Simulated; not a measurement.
# The carbon atom (triplet): wave-function methods side by side, def2-TZVPP, part 2 of 2

Gaussian basis; def2-TZVPP, core rule «outside noble gas», up to 1 orbitals frozen.

### 9 CASSCF and MRCISD+Q, 4 electrons in 4 orbitals

File in.yaml:

```yaml
crystal:
  periodic: [false, false, false]
  atoms:
    - {symbol: C, position_ang: [0.000000, 0.000000, 0.000000]}
basis:
  gaussian: {orbitals: def2-TZVPP}
magnetization: {spin_polarized: false, initial_magnetization: 2}
correlation: {method: fic_mrcisd_q, electrons: outside_noble_gas, active_space: {window: {electrons: 4, orbitals: 4}, shells: [{species: C, l: s, shell: 2}, {species: C, l: p, shell: 2}]}}
```

On the command line:

```sh
> dft run in.yaml --threads 1 --pin off --events-out ev --progress --plain --max-ram 2393MiB
```

The log of the run:

```text
Functional definition: HF
  name "HF"
  cite "Fock, Z. Phys. 61, 126 (1930) doi:10.1007/BF01340294"
  parent pbe
  exchange = exact_x
  correlation = 0
292 factors; integrals over basis functions are off by at most 3.4e-8 eV
mean field evaluation 1: about -1024.7963 eV, gradient 6.9e0 eV
mean field evaluation 2: about -1024.7963 eV, gradient 6.9e0 eV
mean field evaluation 4: about -1025.5223 eV, gradient 1.2e0 eV
mean field evaluation 8: about -1025.5297 eV, gradient 6.5e-5 eV
mean field evaluation 16: about -1025.5297 eV, gradient 1.1e-4 eV
mean field evaluation 32: about -1025.5297 eV, gradient 1.6e-6 eV
mean field -1025.52967717 eV, -37.6875205072 hartree, gradient 1.6e-6 eV, S^2 2.000000; 3 other end points of the search recorded, 0 dependent functions left out
reference -1025.52967717 eV, -37.6875205072 hartree; 4, 2 occupied and 27, 29 virtual orbitals, 292 factors
state -1026.04515997 eV, -37.7064641507 hartree
contracted CI cycle   1: correlation 0.00000000 eV, 0.0000000000 hartree, residual 1.24e1 eV
contracted CI cycle   2: correlation -1.93876528 eV, -0.0712483099 hartree, residual 1.98e0 eV
contracted CI cycle   3: correlation -1.98664679 eV, -0.0730079231 hartree, residual 3.41e-1 eV
contracted CI cycle   4: correlation -1.98849560 eV, -0.0730758653 hartree, residual 8.66e-2 eV
contracted CI cycle   5: correlation -1.98858687 eV, -0.0730792197 hartree, residual 1.87e-2 eV
contracted CI cycle   6: correlation -1.98858994 eV, -0.0730793325 hartree, residual 2.96e-3 eV
contracted CI cycle   7: correlation -1.98859003 eV, -0.0730793356 hartree, residual 5.52e-4 eV
state -1026.04515997 eV, -37.7064641507 hartree; corrected -1028.10593971 eV, -37.7821964091 hartree
Total energy: -1028.10593971 eV, -37.7821964091 hartree
Checks for a lower state left out: starts, orbital_swaps
```

It took 0.3 s on 1 thread of Arm Neoverse V2, shared host.

From the report: 4 determinants; active occupations 1.95, 1.00, 1.00, 0.05.

### 10 CASSCF and MRCISD+Q(relaxed), 4 electrons in 4 orbitals

File in.yaml:

```yaml
crystal:
  periodic: [false, false, false]
  atoms:
    - {symbol: C, position_ang: [0.000000, 0.000000, 0.000000]}
basis:
  gaussian: {orbitals: def2-TZVPP}
magnetization: {spin_polarized: false, initial_magnetization: 2}
correlation: {method: fic_mrcisd_q_relaxed, electrons: outside_noble_gas, active_space: {window: {electrons: 4, orbitals: 4}, shells: [{species: C, l: s, shell: 2}, {species: C, l: p, shell: 2}]}}
```

The command is unchanged.

The log of the run:

```text
Functional definition: HF
  name "HF"
  cite "Fock, Z. Phys. 61, 126 (1930) doi:10.1007/BF01340294"
  parent pbe
  exchange = exact_x
  correlation = 0
292 factors; integrals over basis functions are off by at most 3.4e-8 eV
mean field evaluation 1: about -1024.7963 eV, gradient 6.9e0 eV
mean field evaluation 2: about -1024.7963 eV, gradient 6.9e0 eV
mean field evaluation 4: about -1025.5223 eV, gradient 1.2e0 eV
mean field evaluation 8: about -1025.5297 eV, gradient 6.5e-5 eV
mean field evaluation 16: about -1025.5297 eV, gradient 1.1e-4 eV
mean field evaluation 32: about -1025.5297 eV, gradient 1.6e-6 eV
mean field -1025.52967717 eV, -37.6875205072 hartree, gradient 1.6e-6 eV, S^2 2.000000; 3 other end points of the search recorded, 0 dependent functions left out
reference -1025.52967717 eV, -37.6875205072 hartree; 4, 2 occupied and 27, 29 virtual orbitals, 292 factors
state -1026.04515997 eV, -37.7064641507 hartree
contracted CI cycle   1: correlation 0.00000000 eV, 0.0000000000 hartree, residual 1.24e1 eV
contracted CI cycle   2: correlation -1.93876528 eV, -0.0712483099 hartree, residual 1.99e0 eV
contracted CI cycle   3: correlation -1.98818260 eV, -0.0730643628 hartree, residual 4.06e-1 eV
contracted CI cycle   4: correlation -1.99065161 eV, -0.0731550975 hartree, residual 1.26e-1 eV
contracted CI cycle   5: correlation -1.99093233 eV, -0.0731654135 hartree, residual 3.82e-2 eV
contracted CI cycle   6: correlation -1.99094981 eV, -0.0731660561 hartree, residual 6.62e-3 eV
contracted CI cycle   7: correlation -1.99095023 eV, -0.0731660713 hartree, residual 1.31e-3 eV
contracted CI cycle   8: correlation -1.99095024 eV, -0.0731660718 hartree, residual 2.70e-4 eV
state -1026.04515997 eV, -37.7064641507 hartree; corrected -1028.10850375 eV, -37.7822906359 hartree
Total energy: -1028.10850375 eV, -37.7822906359 hartree
Checks for a lower state left out: starts, orbital_swaps
```

Run time: 0.33 s. Hardware: 1 thread of Arm Neoverse V2, shared host.

From the report: 4 determinants; active occupations 1.95, 1.00, 1.00, 0.05.

### 11 CASSCF and NEVPT4(SD), 4 electrons in 4 orbitals

File in.yaml:

```yaml
crystal:
  periodic: [false, false, false]
  atoms:
    - {symbol: C, position_ang: [0.000000, 0.000000, 0.000000]}
basis:
  gaussian: {orbitals: def2-TZVPP}
magnetization: {spin_polarized: false, initial_magnetization: 2}
correlation: {method: fic_nevpt4_sd, electrons: outside_noble_gas, active_space: {window: {electrons: 4, orbitals: 4}, shells: [{species: C, l: s, shell: 2}, {species: C, l: p, shell: 2}]}}
```

Launched as before.

The log of the run:

```text
Functional definition: HF
  name "HF"
  cite "Fock, Z. Phys. 61, 126 (1930) doi:10.1007/BF01340294"
  parent pbe
  exchange = exact_x
  correlation = 0
292 factors; integrals over basis functions are off by at most 3.4e-8 eV
mean field evaluation 1: about -1024.7963 eV, gradient 6.9e0 eV
mean field evaluation 2: about -1024.7963 eV, gradient 6.9e0 eV
mean field evaluation 4: about -1025.5223 eV, gradient 1.2e0 eV
mean field evaluation 8: about -1025.5297 eV, gradient 6.5e-5 eV
mean field evaluation 16: about -1025.5297 eV, gradient 1.1e-4 eV
mean field evaluation 32: about -1025.5297 eV, gradient 1.6e-6 eV
mean field -1025.52967717 eV, -37.6875205072 hartree, gradient 1.6e-6 eV, S^2 2.000000; 3 other end points of the search recorded, 0 dependent functions left out
reference -1025.52967717 eV, -37.6875205072 hartree; 4, 2 occupied and 27, 29 virtual orbitals, 292 factors
state -1026.04515997 eV, -37.7064641507 hartree
state -1026.04515997 eV, -37.7064641507 hartree; corrected -1028.06305527 eV, -37.7806204349 hartree
Total energy: -1028.06305527 eV, -37.7806204349 hartree
Checks for a lower state left out: starts, orbital_swaps
```

Run time: 0.3 s. Hardware: 1 thread of Arm Neoverse V2, shared host.

From the report: 4 determinants; active occupations 1.95, 1.00, 1.00, 0.05.

### 12 CASSCF and NEVPT2, 4 electrons in 4 orbitals

File in.yaml:

```yaml
crystal:
  periodic: [false, false, false]
  atoms:
    - {symbol: C, position_ang: [0.000000, 0.000000, 0.000000]}
basis:
  gaussian: {orbitals: def2-TZVPP}
magnetization: {spin_polarized: false, initial_magnetization: 2}
correlation: {method: sc_nevpt2, electrons: outside_noble_gas, active_space: {window: {electrons: 4, orbitals: 4}, shells: [{species: C, l: s, shell: 2}, {species: C, l: p, shell: 2}]}}
```

The command is unchanged.

The log of the run:

```text
Functional definition: HF
  name "HF"
  cite "Fock, Z. Phys. 61, 126 (1930) doi:10.1007/BF01340294"
  parent pbe
  exchange = exact_x
  correlation = 0
292 factors; integrals over basis functions are off by at most 3.4e-8 eV
mean field evaluation 1: about -1024.7963 eV, gradient 6.9e0 eV
mean field evaluation 2: about -1024.7963 eV, gradient 6.9e0 eV
mean field evaluation 4: about -1025.5223 eV, gradient 1.2e0 eV
mean field evaluation 8: about -1025.5297 eV, gradient 6.5e-5 eV
mean field evaluation 16: about -1025.5297 eV, gradient 1.1e-4 eV
mean field evaluation 32: about -1025.5297 eV, gradient 1.6e-6 eV
mean field -1025.52967717 eV, -37.6875205072 hartree, gradient 1.6e-6 eV, S^2 2.000000; 3 other end points of the search recorded, 0 dependent functions left out
reference -1025.52967717 eV, -37.6875205072 hartree; 4, 2 occupied and 27, 29 virtual orbitals, 292 factors
state -1026.04515997 eV, -37.7064641507 hartree
state -1026.04515997 eV, -37.7064641507 hartree; corrected -1027.65670962 eV, -37.7656875079 hartree
Total energy: -1027.65670962 eV, -37.7656875079 hartree
Checks for a lower state left out: starts, orbital_swaps
```

It took 0.15 s on 1 thread of Arm Neoverse V2, shared host.

From the report: 4 determinants; active occupations 1.95, 1.00, 1.00, 0.05.

### 13 Natural occupations

Natural occupations of the CASSCF valence state about the gap (report; correlated orbitals 1 to 4): 1.954, 1.000, 1.000, 0.046. The count of effectively unpaired electrons, Σ n²(2 − n)², is 2.02; a single determinant of this spin has 2.

### 14 Misses and costs

The yardstick is UCCSDT(Q), where the cluster series has nearly closed. Rows without a time come out of other runs: HF, MP2 and CCSD of CCSD(T), CCSDT of CCSDT(Q), CASSCF and MRCISD of the multireference runs.

Differences are taken before rounding.

| method | energy from the lowest RHF (meV) | from UCCSDT(Q) (meV) | time |
| --- | --- | --- | --- |
| RHF | 0.0 | +2558.5 |  |
| UHF | -134.9 | +2423.5 |  |
| RMP2 | -1929.4 | +629.1 |  |
| UMP2 | -1933.9 | +624.6 |  |
| CISD | -2480.7 | +77.8 | 0.78 s |
| RCCSD | -2484.8 | +73.6 |  |
| UCCSD | -2489.3 | +69.2 |  |
| RCCSD(T) | -2542.9 | +15.6 | 0.27 s |
| UCCSD(T) | -2544.5 | +14.0 | 0.27 s |
| BCCD(T) | -2542.8 | +15.7 | 0.39 s |
| RCCSDT | -2555.8 | +2.6 |  |
| UCCSDT | -2557.6 | +0.9 |  |
| RCCSDT(Q) | -2556.8 | +1.7 | 1.3 s |
| UCCSDT(Q) | -2558.5 | 0 | 1.3 s |
| CASSCF valence | -515.5 | +2043.0 |  |
| NEVPT2 valence | -2127.0 | +431.4 | 0.15 s |
| NEVPT4(SD) valence | -2533.4 | +25.1 | 0.3 s |
| MRCISD valence | -2504.1 | +54.4 |  |
| MRCISD+Q valence | -2576.3 | -17.8 | 0.3 s |
| MRCISD+Q(relaxed) valence | -2578.8 | -20.4 | 0.33 s |

Among the levels timed on like hardware and quicker than the yardstick, those that no quicker one beats, quickest first: NEVPT2 valence (0.15 s, +431.4 meV); UCCSD(T) (0.27 s, +14.0 meV). Runs this short are mostly start-up, so their order is noise.

### 15 Results

This closing draws on all 2 parts.

```
                         quantity                                                                                                                    value
   UCCSDT(Q) below the RHF energy                                                                                                               -2.5585 eV
              RMP2 from UCCSDT(Q)                                                                                                               +629.1 meV
              UMP2 from UCCSDT(Q)                                                                                                               +624.6 meV
             RCCSD from UCCSDT(Q)                                                                                                                +73.6 meV
          RCCSD(T) from UCCSDT(Q)                                                                                                                +15.6 meV
          UCCSD(T) from UCCSDT(Q)                                                                                                                +14.0 meV
         RCCSDT(Q) from UCCSDT(Q)                                                                                                                 +1.7 meV
    NEVPT2 valence from UCCSDT(Q)                                                                                                               +431.4 meV
NEVPT4(SD) valence from UCCSDT(Q)                                                                                                                +25.1 meV
  MRCISD+Q valence from UCCSDT(Q)                                                                                                                -17.8 meV
levels within 1 kcal/mol (43 meV)  RCCSD(T), UCCSD(T), BCCD(T), RCCSDT, UCCSDT, RCCSDT(Q), NEVPT4(SD) valence, MRCISD+Q valence, MRCISD+Q(relaxed) valence
                    T1 diagnostic                                                                                                                    0.020
   effectively unpaired electrons                                                                                                                     2.02
```

**Reading.** RCCSD(T) lands +15.6 meV from the yardstick (0.6 % of the correlation energy). One determinant dominates. Of the multireference levels listed MRCISD+Q valence comes nearest in total energy (-17.8 meV), which doesn't show that its space is the better one. These misses are within one basis, not against nature; the frozen cores of restricted and unrestricted runs differ, which can shift their rows.
